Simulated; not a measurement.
# AlN (singlet): r2SCAN, PBE0 over a scan of the distance Al1–N2, 6-31G

Aim: run AlN (singlet) with these functionals over a scan of the distance Al1–N2, and hold them against the top wave-function level at the same points.

The runs use an electronic-structure code, Gaussian basis; 6-31G, all electrons in the functionals.

To be run: r2SCAN, PBE0, at 1.320 Å; 1.478 Å; 1.668 Å; 1.806 Å; 2.063 Å; 2.288 Å; 2.710 Å; 3.015 Å; 3.703 Å; 4.546 Å; 5.583 Å.

22 further runs of the same task are left out: 3 for a known fault of the program, 15 that didn't finish, 4 set aside as unsound or not needed.

**1. The geometry**

The geometry derives from a PBE0/def2-TZVP stationary point (not a proven minimum). One bond is set to the value named and the two fragments are kept rigid.

2 atoms, charge 0, spin multiplicity 1.

Atoms are counted from 1 here; the program's logs count them from 0.

Bond lengths: Al1–N2 1.668 Å.

No dispersion term is added.

The geometry shown and the zero of energy belong to the point 1.668 Å. The yardstick, FCI, and other wave-function levels (R restricted, U unrestricted, valence and pair active spaces) come from earlier runs.

**2. r2SCAN, 1.320 Å**

The input, in.yaml:

```yaml
crystal:
  periodic: [false, false, false]
  atoms:
    - {symbol: Al, position_ang: [0.000000, 0.000000, 0.000000]}
    - {symbol: N, position_ang: [0.000000, 0.000000, 1.320000]}
basis:
  gaussian: {orbitals: 6-31G}
magnetization: {spin_polarized: true, initial_magnetization: 0}
hamiltonian: {xc: {name: r2SCAN}}
```

The run is started by

```sh
$ dft run in.yaml --threads 1 --pin off --events-out ev --progress --plain --max-ram 2393MiB
```

Output, cut to the lines that bear on the results:

```text
Functional definition: r2SCAN
  name "r2SCAN"
  cite "Furness, Kaplan, Ning, Perdew & Sun, J. Phys. Chem. Lett. 11, 8208 (2020) doi:10.1021/acs.jpclett.0c02405"
  cite "Furness, Kaplan, Ning, Perdew & Sun, J. Phys. Chem. Lett. 11, 9248 (2020) doi:10.1021/acs.jpclett.0c03077"
  parent r2scan
[...]
275 factors; integrals over basis functions are off by at most 1.0e-4 eV
[...]
mean field -8074.86267941 eV, -296.7457301300 hartree, gradient 5.1e-5 eV, S^2 0.736172; 6 other end points of the search recorded, 0 dependent functions left out
reference -8074.86269466 eV, -296.7457306902 hartree; 10, 10 occupied and 12, 12 virtual orbitals, 275 factors
Total energy: -8074.86269466 eV, -296.7457306902 hartree
```

It took 2.8 s on 1 thread of AMD EPYC 7B13, shared host.

From the report: ⟨S²⟩ of the determinant 0.736 (pure singlet: 0.00). The determinant is far from a pure spin state, so its energy mixes those of several spin states (harmless only where they are near-degenerate, as at dissociation).

**3. r2SCAN, 1.478 Å**

The input, in.yaml:

```yaml
crystal:
  periodic: [false, false, false]
  atoms:
    - {symbol: Al, position_ang: [0.000000, 0.000000, 0.000000]}
    - {symbol: N, position_ang: [0.000000, 0.000000, 1.478000]}
basis:
  gaussian: {orbitals: 6-31G}
magnetization: {spin_polarized: true, initial_magnetization: 0}
hamiltonian: {xc: {name: r2SCAN}}
output: {forces: true}
```

The command is unchanged.

Output, cut to the lines that bear on the results:

```text
Functional definition: r2SCAN
  name "r2SCAN"
  cite "Furness, Kaplan, Ning, Perdew & Sun, J. Phys. Chem. Lett. 11, 8208 (2020) doi:10.1021/acs.jpclett.0c02405"
  cite "Furness, Kaplan, Ning, Perdew & Sun, J. Phys. Chem. Lett. 11, 9248 (2020) doi:10.1021/acs.jpclett.0c03077"
  parent r2scan
[...]
273 factors; integrals over basis functions are off by at most 1.0e-4 eV
[...]
mean field -8078.14674859 eV, -296.8664174460 hartree, gradient 7.6e-6 eV, S^2 0.739903; 4 other end points of the search recorded, 0 dependent functions left out
[...]
reference -8078.14676343 eV, -296.8664179915 hartree; 10, 10 occupied and 12, 12 virtual orbitals, 273 factors
Total energy: -8078.14676343 eV, -296.8664179915 hartree
Atom 0 at     0.000000     0.000000     0.000000 Å, force    -0.000000    -0.000000   -12.175652 eV/Å
Atom 1 at     0.000000     0.000000     1.478000 Å, force     0.000000     0.000000    12.175652 eV/Å
Dipole moment:     0.000000     0.000000    -0.748001 e Å
```

Wall time 2.5 s (1 thread of AMD EPYC 7B13, shared host).

From the report: ⟨S²⟩ of the determinant 0.740 (pure singlet: 0.00). The determinant is far from a pure spin state, so its energy mixes those of several spin states (harmless only where they are near-degenerate, as at dissociation).

**4. r2SCAN, 1.668 Å**

The input, in.yaml:

```yaml
crystal:
  periodic: [false, false, false]
  atoms:
    - {symbol: Al, position_ang: [0.000000, 0.000000, 0.000000]}
    - {symbol: N, position_ang: [0.000000, 0.000000, 1.668087]}
basis:
  gaussian: {orbitals: 6-31G}
magnetization: {spin_polarized: true, initial_magnetization: 0}
hamiltonian: {xc: {name: r2SCAN}}
```

Launched as before.

Output, cut to the lines that bear on the results:

```text
Functional definition: r2SCAN
  name "r2SCAN"
  cite "Furness, Kaplan, Ning, Perdew & Sun, J. Phys. Chem. Lett. 11, 8208 (2020) doi:10.1021/acs.jpclett.0c02405"
  cite "Furness, Kaplan, Ning, Perdew & Sun, J. Phys. Chem. Lett. 11, 9248 (2020) doi:10.1021/acs.jpclett.0c03077"
  parent r2scan
[...]
271 factors; integrals over basis functions are off by at most 1.1e-4 eV
[...]
mean field -8079.59323892 eV, -296.9195749852 hartree, gradient 5.6e-6 eV, S^2 0.938625; 23 other end points of the search recorded, 0 dependent functions left out
reference -8079.59325251 eV, -296.9195754847 hartree; 10, 10 occupied and 12, 12 virtual orbitals, 271 factors
Total energy: -8079.59325251 eV, -296.9195754847 hartree
```

Wall time 8.5 s (1 thread of AMD EPYC 7B13, shared host).

From the report: ⟨S²⟩ of the determinant 0.939 (pure singlet: 0.00). The determinant is far from a pure spin state, so its energy mixes those of several spin states (harmless only where they are near-degenerate, as at dissociation).

**5. r2SCAN, 1.806 Å**

The input, in.yaml:

```yaml
crystal:
  periodic: [false, false, false]
  atoms:
    - {symbol: Al, position_ang: [0.000000, 0.000000, 0.000000]}
    - {symbol: N, position_ang: [0.000000, 0.000000, 1.806000]}
basis:
  gaussian: {orbitals: 6-31G}
magnetization: {spin_polarized: true, initial_magnetization: 0}
hamiltonian: {xc: {name: r2SCAN}}
output: {forces: true}
```

The command is unchanged.

Output, cut to the lines that bear on the results:

```text
Functional definition: r2SCAN
  name "r2SCAN"
  cite "Furness, Kaplan, Ning, Perdew & Sun, J. Phys. Chem. Lett. 11, 8208 (2020) doi:10.1021/acs.jpclett.0c02405"
  cite "Furness, Kaplan, Ning, Perdew & Sun, J. Phys. Chem. Lett. 11, 9248 (2020) doi:10.1021/acs.jpclett.0c03077"
  parent r2scan
[...]
270 factors; integrals over basis functions are off by at most 1.1e-4 eV
[...]
mean field -8079.90471852 eV, -296.9310216496 hartree, gradient 2.6e-6 eV, S^2 1.019217; 22 other end points of the search recorded, 0 dependent functions left out
[...]
reference -8079.90473126 eV, -296.9310221176 hartree; 10, 10 occupied and 12, 12 virtual orbitals, 270 factors
Total energy: -8079.90473126 eV, -296.9310221176 hartree
Atom 0 at     0.000000     0.000000     0.000000 Å, force     0.000000     0.000000    -0.667368 eV/Å
Atom 1 at     0.000000     0.000000     1.806000 Å, force    -0.000000    -0.000000     0.667368 eV/Å
Dipole moment:     0.000000     0.000000    -0.612241 e Å
```

Wall time 12 s (1 thread of AMD EPYC 7B13, shared host).

From the report: ⟨S²⟩ of the determinant 1.019 (pure singlet: 0.00). The determinant is far from a pure spin state, so its energy mixes those of several spin states (harmless only where they are near-degenerate, as at dissociation).

From 1.668 Å: -30.1 kJ/mol.

**6. r2SCAN, 2.063 Å**

Edit in.yaml of step 5 so:

```diff
@@ -4,3 +4,3 @@
     - {symbol: Al, position_ang: [0.000000, 0.000000, 0.000000]}
-    - {symbol: N, position_ang: [0.000000, 0.000000, 1.806000]}
+    - {symbol: N, position_ang: [0.000000, 0.000000, 2.063000]}
 basis:
```

Same command.

Output, cut to the lines that bear on the results:

```text
Functional definition: r2SCAN
  name "r2SCAN"
  cite "Furness, Kaplan, Ning, Perdew & Sun, J. Phys. Chem. Lett. 11, 8208 (2020) doi:10.1021/acs.jpclett.0c02405"
  cite "Furness, Kaplan, Ning, Perdew & Sun, J. Phys. Chem. Lett. 11, 9248 (2020) doi:10.1021/acs.jpclett.0c03077"
  parent r2scan
[...]
270 factors; integrals over basis functions are off by at most 1.1e-4 eV
[...]
mean field -8079.65765693 eV, -296.9219423036 hartree, gradient 7.6e-6 eV, S^2 1.011912; 19 other end points of the search recorded, 0 dependent functions left out
[...]
reference -8079.65766841 eV, -296.9219427256 hartree; 10, 10 occupied and 12, 12 virtual orbitals, 270 factors
Total energy: -8079.65766841 eV, -296.9219427256 hartree
Atom 0 at     0.000000     0.000000     0.000000 Å, force    -0.000001    -0.000004     0.553860 eV/Å
Atom 1 at     0.000000     0.000000     2.063000 Å, force     0.000001     0.000004    -0.553860 eV/Å
Dipole moment:    -0.088747     0.023032    -0.350844 e Å
```

Run time: 12 s. Hardware: 1 thread of AMD EPYC 7B13, shared host.

From the report: ⟨S²⟩ of the determinant 1.012 (pure singlet: 0.00). The determinant is far from a pure spin state, so its energy mixes those of several spin states (harmless only where they are near-degenerate, as at dissociation).

From 1.668 Å: -6.2 kJ/mol.

**7. r2SCAN, 2.288 Å**

Edit in.yaml of step 6 so:

```diff
@@ -4,3 +4,3 @@
     - {symbol: Al, position_ang: [0.000000, 0.000000, 0.000000]}
-    - {symbol: N, position_ang: [0.000000, 0.000000, 2.063000]}
+    - {symbol: N, position_ang: [0.000000, 0.000000, 2.288000]}
 basis:
```

The command is unchanged.

Output, cut to the lines that bear on the results:

```text
Functional definition: r2SCAN
  name "r2SCAN"
  cite "Furness, Kaplan, Ning, Perdew & Sun, J. Phys. Chem. Lett. 11, 8208 (2020) doi:10.1021/acs.jpclett.0c02405"
  cite "Furness, Kaplan, Ning, Perdew & Sun, J. Phys. Chem. Lett. 11, 9248 (2020) doi:10.1021/acs.jpclett.0c03077"
  parent r2scan
[...]
270 factors; integrals over basis functions are off by at most 1.5e-4 eV
[...]
mean field -8079.39581950 eV, -296.9123199555 hartree, gradient 1.3e-5 eV, S^2 1.000000; 17 other end points of the search recorded, 0 dependent functions left out
[...]
reference -8079.39583118 eV, -296.9123203846 hartree; 10, 10 occupied and 12, 12 virtual orbitals, 270 factors
Total energy: -8079.39583118 eV, -296.9123203846 hartree
Atom 0 at     0.000000     0.000000     0.000000 Å, force     0.000000    -0.000000     1.685937 eV/Å
Atom 1 at     0.000000     0.000000     2.288000 Å, force    -0.000000     0.000000    -1.685937 eV/Å
Dipole moment:    -0.000000     0.000000    -0.466272 e Å
```

Run time: 8.5 s. Hardware: 1 thread of AMD EPYC 7B13, shared host.

From the report: ⟨S²⟩ of the determinant 1.000 (pure singlet: 0.00). The determinant is far from a pure spin state, so its energy mixes those of several spin states (harmless only where they are near-degenerate, as at dissociation).

From 1.668 Å: +19.0 kJ/mol.

**8. r2SCAN, 2.710 Å**

Edit in.yaml of step 7 so:

```diff
@@ -4,3 +4,3 @@
     - {symbol: Al, position_ang: [0.000000, 0.000000, 0.000000]}
-    - {symbol: N, position_ang: [0.000000, 0.000000, 2.288000]}
+    - {symbol: N, position_ang: [0.000000, 0.000000, 2.710000]}
 basis:
```

Same command.

Output, cut to the lines that bear on the results:

```text
Functional definition: r2SCAN
  name "r2SCAN"
  cite "Furness, Kaplan, Ning, Perdew & Sun, J. Phys. Chem. Lett. 11, 8208 (2020) doi:10.1021/acs.jpclett.0c02405"
  cite "Furness, Kaplan, Ning, Perdew & Sun, J. Phys. Chem. Lett. 11, 9248 (2020) doi:10.1021/acs.jpclett.0c03077"
  parent r2scan
[...]
270 factors; integrals over basis functions are off by at most 1.6e-4 eV
[...]
mean field -8078.56677164 eV, -296.8818530087 hartree, gradient 7.4e-6 eV, S^2 1.000000; 14 other end points of the search recorded, 0 dependent functions left out
[...]
reference -8078.56678416 eV, -296.8818534686 hartree; 10, 10 occupied and 12, 12 virtual orbitals, 270 factors
Total energy: -8078.56678416 eV, -296.8818534686 hartree
Atom 0 at     0.000000     0.000000     0.000000 Å, force    -0.000000     0.000000     1.999760 eV/Å
Atom 1 at     0.000000     0.000000     2.710000 Å, force     0.000000    -0.000000    -1.999760 eV/Å
Dipole moment:    -0.000000    -0.000000    -0.716000 e Å
```

Wall time 9.5 s (1 thread of AMD EPYC 7B13, shared host).

From the report: ⟨S²⟩ of the determinant 1.000 (pure singlet: 0.00). The determinant is far from a pure spin state, so its energy mixes those of several spin states (harmless only where they are near-degenerate, as at dissociation).

From 1.668 Å: +99.0 kJ/mol.

**9. r2SCAN, 3.015 Å**

Edit in.yaml of step 8 so:

```diff
@@ -4,3 +4,3 @@
     - {symbol: Al, position_ang: [0.000000, 0.000000, 0.000000]}
-    - {symbol: N, position_ang: [0.000000, 0.000000, 2.710000]}
+    - {symbol: N, position_ang: [0.000000, 0.000000, 3.015000]}
 basis:
```

Launched as before.

Output, cut to the lines that bear on the results:

```text
Functional definition: r2SCAN
  name "r2SCAN"
  cite "Furness, Kaplan, Ning, Perdew & Sun, J. Phys. Chem. Lett. 11, 8208 (2020) doi:10.1021/acs.jpclett.0c02405"
  cite "Furness, Kaplan, Ning, Perdew & Sun, J. Phys. Chem. Lett. 11, 9248 (2020) doi:10.1021/acs.jpclett.0c03077"
  parent r2scan
[...]
270 factors; integrals over basis functions are off by at most 2.0e-4 eV
[...]
mean field -8077.99349817 eV, -296.8607855969 hartree, gradient 2.0e-6 eV, S^2 1.000000; 19 other end points of the search recorded, 0 dependent functions left out
[...]
reference -8077.99351077 eV, -296.8607860602 hartree; 10, 10 occupied and 12, 12 virtual orbitals, 270 factors
Total energy: -8077.99351077 eV, -296.8607860602 hartree
Atom 0 at     0.000000     0.000000     0.000000 Å, force    -0.000000     0.000000     1.737414 eV/Å
Atom 1 at     0.000000     0.000000     3.015000 Å, force     0.000000    -0.000000    -1.737414 eV/Å
Dipole moment:    -0.000000     0.000000    -0.870617 e Å
```

Run time: 11 s. Hardware: 1 thread of AMD EPYC 7B13, shared host.

From the report: ⟨S²⟩ of the determinant 1.000 (pure singlet: 0.00). The determinant is far from a pure spin state, so its energy mixes those of several spin states (harmless only where they are near-degenerate, as at dissociation).

From 1.668 Å: +154.4 kJ/mol.

**10. r2SCAN, 3.703 Å**

Edit in.yaml of step 9 so:

```diff
@@ -4,3 +4,3 @@
     - {symbol: Al, position_ang: [0.000000, 0.000000, 0.000000]}
-    - {symbol: N, position_ang: [0.000000, 0.000000, 3.015000]}
+    - {symbol: N, position_ang: [0.000000, 0.000000, 3.703000]}
 basis:
```

Launched as before.

Output, cut to the lines that bear on the results:

```text
Functional definition: r2SCAN
  name "r2SCAN"
  cite "Furness, Kaplan, Ning, Perdew & Sun, J. Phys. Chem. Lett. 11, 8208 (2020) doi:10.1021/acs.jpclett.0c02405"
  cite "Furness, Kaplan, Ning, Perdew & Sun, J. Phys. Chem. Lett. 11, 9248 (2020) doi:10.1021/acs.jpclett.0c03077"
  parent r2scan
[...]
270 factors; integrals over basis functions are off by at most 2.1e-4 eV
[...]
mean field -8077.26989059 eV, -296.8341935088 hartree, gradient 6.8e-7 eV, S^2 1.600061; 21 other end points of the search recorded, 0 dependent functions left out
[...]
reference -8077.26990345 eV, -296.8341939818 hartree; 10, 10 occupied and 12, 12 virtual orbitals, 270 factors
Total energy: -8077.26990345 eV, -296.8341939818 hartree
Atom 0 at     0.000000     0.000000     0.000000 Å, force     0.000000    -0.000000     0.572299 eV/Å
Atom 1 at     0.000000     0.000000     3.703000 Å, force    -0.000000     0.000000    -0.572299 eV/Å
Dipole moment:     0.000000     0.000000    -0.767297 e Å
```

It took 12 s on 1 thread of AMD EPYC 7B13, shared host.

From the report: ⟨S²⟩ of the determinant 1.600 (pure singlet: 0.00). The determinant is far from a pure spin state, so its energy mixes those of several spin states (harmless only where they are near-degenerate, as at dissociation).

From 1.668 Å: +224.2 kJ/mol.

(Continued in part 2 of 3.)
